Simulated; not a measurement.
# AlB (singlet): one geometry, many settings, part 2 of 2

Gaussian basis; the settings change from run to run.

## (6) CCSDT on UHF/6-31++G**

The input, in.yaml:

```yaml
crystal:
  periodic: [false, false, false]
  atoms:
    - {symbol: B, position_ang: [0.000000, 0.000000, 0.000000]}
    - {symbol: Al, position_ang: [0.000000, 0.000000, 2.080524]}
basis:
  gaussian: {orbitals: "6-31++G**", point_charges: [{charge: -1.00, position_ang: [2.748, -0.376, -0.545]}]}
magnetization: {spin_polarized: true, initial_magnetization: 0}
correlation: {method: ccsdt, electrons: outside_noble_gas}
```

On the command line:

```bash
> dft run in.yaml --threads 1 --pin off --events-out ev --progress --plain --max-ram 2393MiB
```

Output:

```text
Functional definition: HF
  name "HF"
  cite "Fock, Z. Phys. 61, 126 (1930) doi:10.1007/BF01340294"
  parent pbe
  exchange = exact_x
  correlation = 0
628 factors; integrals over basis functions are off by at most 2.4e-7 eV
mean field evaluation 1: about -7248.2323 eV, gradient 3.9e0 eV
mean field evaluation 2: about -7248.2406 eV, gradient 4.0e0 eV
mean field evaluation 4: about -7248.6348 eV, gradient 1.1e0 eV
mean field evaluation 8: about -7248.7342 eV, gradient 1.1e-1 eV
mean field evaluation 16: about -7248.7349 eV, gradient 1.8e-3 eV
mean field evaluation 32: about -7249.3991 eV, gradient 1.3e-4 eV
mean field evaluation 64: about -7250.4336 eV, gradient 3.4e-1 eV
mean field evaluation 96: about -7249.5864 eV, gradient 1.5e-3 eV
mean field evaluation 128: about -7248.7245 eV, gradient 3.3e-1 eV
mean field evaluation 160: about -7250.4066 eV, gradient 1.2e0 eV
mean field evaluation 192: about -7250.4421 eV, gradient 1.4e-1 eV
mean field evaluation 224: about -7248.7480 eV, gradient 6.1e0 eV
mean field evaluation 256: about -7250.3597 eV, gradient 1.7e0 eV
mean field evaluation 288: about -7249.6131 eV, gradient 1.2e0 eV
mean field evaluation 320: about -7249.7084 eV, gradient 6.3e-1 eV
mean field evaluation 352: about -7250.0206 eV, gradient 1.4e-2 eV
mean field evaluation 384: about -7249.5656 eV, gradient 2.6e0 eV
mean field evaluation 416: about -7249.1481 eV, gradient 7.6e-2 eV
mean field evaluation 448: about -7250.0206 eV, gradient 4.1e-3 eV
mean field evaluation 480: about -7249.7597 eV, gradient 1.6e-2 eV
mean field evaluation 512: about -7246.0445 eV, gradient 4.8e0 eV
mean field evaluation 544: about -7250.2737 eV, gradient 1.3e-1 eV
mean field evaluation 576: about -7250.2941 eV, gradient 3.2e-2 eV
mean field evaluation 608: about -7250.0206 eV, gradient 1.0e-2 eV
mean field evaluation 640: about -7249.2275 eV, gradient 8.4e-1 eV
mean field evaluation 672: about -7247.8882 eV, gradient 4.2e-2 eV
mean field evaluation 704: about -7247.1371 eV, gradient 1.5e-1 eV
mean field evaluation 736: about -7247.0050 eV, gradient 7.4e0 eV
mean field evaluation 768: about -7246.9267 eV, gradient 1.2e0 eV
mean field evaluation 800: about -7242.5517 eV, gradient 1.2e1 eV
mean field evaluation 832: about -7246.5365 eV, gradient 8.5e0 eV
mean field evaluation 864: about -7249.4461 eV, gradient 3.2e0 eV
mean field evaluation 896: about -7248.7349 eV, gradient 8.0e-6 eV
mean field -7250.44340052 eV, -266.4488804420 hartree, gradient 2.4e-6 eV, S^2 1.214504; 25 other end points of the search recorded, 0 dependent functions left out
determinant -7250.44340052 eV, -266.4488804420 hartree, with singles and doubles -7253.34595234 eV, -266.5555472540 hartree
determinant -7250.29417274 eV, -266.4433964221 hartree, with singles and doubles -7253.34587565 eV, -266.5555444356 hartree
determinant -7250.02058369 eV, -266.4333422101 hartree, with singles and doubles -7252.97944816 eV, -266.5420784738 hartree
determinant -7249.75972690 eV, -266.4237558998 hartree, with singles and doubles -7252.85639938 eV, -266.5375565144 hartree
determinant -7249.70368331 eV, -266.4216963360 hartree, with singles and doubles -7252.71468127 eV, -266.5323484701 hartree
determinant -7249.58637724 eV, -266.4173854174 hartree, with singles and doubles -7252.57928553 eV, -266.5273727685 hartree
determinant -7249.53797554 eV, -266.4156066877 hartree, with singles and doubles -7253.02015187 eV, -266.5435743077 hartree
determinant -7249.14849498 eV, -266.4012935412 hartree, with singles and doubles -7252.89193383 eV, -266.5388623816 hartree
determinant -7247.88861045 eV, -266.3549936386 hartree, with singles and doubles -7250.84652119 eV, -266.4636948534 hartree
determinant -7247.13693124 eV, -266.3273699372 hartree, with singles and doubles -7250.48970685 eV, -266.4505821681 hartree
determinant -7250.44340052 eV, -266.4488804420 hartree, with singles and doubles -7253.35657739 eV, -266.5559377174 hartree
determinant -7250.29417274 eV, -266.4433964221 hartree, with singles and doubles -7253.36117661 eV, -266.5561067357 hartree
determinant -7250.02058369 eV, -266.4333422101 hartree, with singles and doubles -7252.98899777 eV, -266.5424294156 hartree
determinant -7249.75972690 eV, -266.4237558998 hartree, with singles and doubles -7252.88849410 eV, -266.5387359739 hartree
determinant -7249.53797554 eV, -266.4156066877 hartree, with singles and doubles -7253.24598403 eV, -266.5518734866 hartree
determinant -7249.14849498 eV, -266.4012935412 hartree, with singles and doubles -7252.87356229 eV, -266.5381872397 hartree
6 core orbitals not correlated: weight in the atoms' cores, before any rotation towards them, 1.000 or more for the frozen orbitals, at most 0.000 for the correlated occupied ones
reference -7250.29417275 eV, -266.4433964227 hartree; 3, 3 occupied and 33, 33 virtual orbitals, 628 factors
second order -2.10115007 eV of doubles, -0.00000000 eV of singles
cycle   1  -2.61135075 eV  change   -5.1e-1 eV  update   9.1e-2
cycle   2  -3.04494061 eV  change   -4.3e-1 eV  update   5.5e-2
cycle   3  -3.13561878 eV  change   -9.1e-2 eV  update   3.3e-2
cycle   4  -3.18768949 eV  change   -5.2e-2 eV  update   2.4e-2
cycle   5  -3.21397433 eV  change   -2.6e-2 eV  update   1.9e-2
cycle   6  -3.23580923 eV  change   -2.2e-2 eV  update   1.7e-2
cycle   7  -3.25474753 eV  change   -1.9e-2 eV  update   1.6e-2
cycle   8  -3.31341764 eV  change   -5.9e-2 eV  update   1.5e-2
cycle   9  -3.38788863 eV  change   -7.4e-2 eV  update   1.2e-2
cycle  10  -3.39892298 eV  change   -1.1e-2 eV  update   8.7e-3
cycle  11  -3.42004635 eV  change   -2.1e-2 eV  update   7.0e-3
cycle  12  -3.43309853 eV  change   -1.3e-2 eV  update   5.7e-3
cycle  13  -3.44870949 eV  change   -1.6e-2 eV  update   4.4e-3
cycle  14  -3.45211070 eV  change   -3.4e-3 eV  update   3.3e-3
cycle  15  -3.45267948 eV  change   -5.7e-4 eV  update   2.4e-3
cycle  16  -3.45565883 eV  change   -3.0e-3 eV  update   1.8e-3
cycle  17  -3.45608241 eV  change   -4.2e-4 eV  update   1.4e-3
cycle  18  -3.45879119 eV  change   -2.7e-3 eV  update   8.7e-4
cycle  19  -3.45856375 eV  change    2.3e-4 eV  update   5.4e-4
cycle  20  -3.45829663 eV  change    2.7e-4 eV  update   3.3e-4
cycle  21  -3.45815988 eV  change    1.4e-4 eV  update   2.3e-4
cycle  22  -3.45809763 eV  change    6.2e-5 eV  update   1.5e-4
cycle  23  -3.45821533 eV  change   -1.2e-4 eV  update   1.1e-4
cycle  24  -3.45837663 eV  change   -1.6e-4 eV  update   7.6e-5
cycle  25  -3.45846952 eV  change   -9.3e-5 eV  update   5.8e-5
cycle  26  -3.45855122 eV  change   -8.2e-5 eV  update   4.7e-5
cycle  27  -3.45858692 eV  change   -3.6e-5 eV  update   3.7e-5
cycle  28  -3.45859896 eV  change   -1.2e-5 eV  update   3.2e-5
cycle  29  -3.45861014 eV  change   -1.1e-5 eV  update   2.7e-5
cycle  30  -3.45861597 eV  change   -5.8e-6 eV  update   2.4e-5
cycle  31  -3.45861741 eV  change   -1.4e-6 eV  update   1.9e-5
cycle  32  -3.45861712 eV  change    2.9e-7 eV  update   1.4e-5
cycle  33  -3.45861309 eV  change    4.0e-6 eV  update   1.1e-5
cycle  34  -3.45860722 eV  change    5.9e-6 eV  update   8.4e-6
cycle  35  -3.45860163 eV  change    5.6e-6 eV  update   6.5e-6
cycle  36  -3.45859614 eV  change    5.5e-6 eV  update   4.9e-6
cycle  37  -3.45859250 eV  change    3.6e-6 eV  update   3.8e-6
cycle  38  -3.45858888 eV  change    3.6e-6 eV  update   3.0e-6
cycle  39  -3.45858615 eV  change    2.7e-6 eV  update   2.4e-6
cycle  40  -3.45858447 eV  change    1.7e-6 eV  update   1.9e-6
cycle  41  -3.45858232 eV  change    2.1e-6 eV  update   1.6e-6
cycle  42  -3.45858048 eV  change    1.8e-6 eV  update   1.3e-6
cycle  43  -3.45857853 eV  change    1.9e-6 eV  update   1.0e-6
cycle  44  -3.45857691 eV  change    1.6e-6 eV  update   7.5e-7
cycle  45  -3.45857593 eV  change    9.8e-7 eV  update   5.1e-7
cycle  46  -3.45857564 eV  change    3.0e-7 eV  update   3.6e-7
cycle  47  -3.45857554 eV  change    9.8e-8 eV  update   2.8e-7
WARN: the results are in doubt because among natural orbitals full CI differs from the method by +0.760 eV
Total energy: -7253.75274829 eV, -266.5704967294 hartree
In doubt: among natural orbitals full CI differs from the method by +0.760 eV
```

It took 43 s on 1 thread of Arm Neoverse N1, shared host.

From the report: ⟨S²⟩ of the determinant 1.117 (pure singlet: 0.00); correlation -3.4586 eV; T1 0.064; largest double amplitude 0.26. The determinant of CCSDT (⟨S²⟩ 1.12) is far from a pure spin state, so its energy mixes those of several spin states; high orders of coupled cluster remove much of that, low ones don't. The program marks this result as in doubt; its last lines say why.

## (7) The runs in one table

 † marks a result that the program doubts.

| level | correlated | functions | energy (eV) | time |
| --- | --- | --- | --- | --- |
| CASCI(4,8)/cc-pVDZ (mean of several states) |  | 32 | -7249.6978 | 0.75 s |
| CISDT/6-31G* (beside a point charge) | valence | 34 | -7252.2312 | 2.5 s |
| BCCD on UHF/cc-pVTZ † | valence | 64 | -7253.8792 | 17 s |
| BCCD(T) on RHF/6-31G* | valence | 34 | -7252.3872 | 3.3 s |
| CCSDT on UHF/6-31++G** (beside a point charge) † | outside noble gas | 42 | -7253.7527 | 43 s |

## (8) Outcome

The summary covers parts 1 to 2.

| quantity | value |
| --- | --- |
| runs | 5 |
| quickest | CASCI(4,8)/cc-pVDZ (mean of several states), 0.75 s |
| slowest | CCSDT on UHF/6-31++G** (beside a point charge) †, 43 s |

What this shows: Total energies in different bases, with other cores or another treatment of relativity can't be set against each other. CCSDT on UHF/6-31++G** (beside a point charge) † took 57 times as long as CASCI(4,8)/cc-pVDZ (mean of several states); the jobs differ in more than the method.
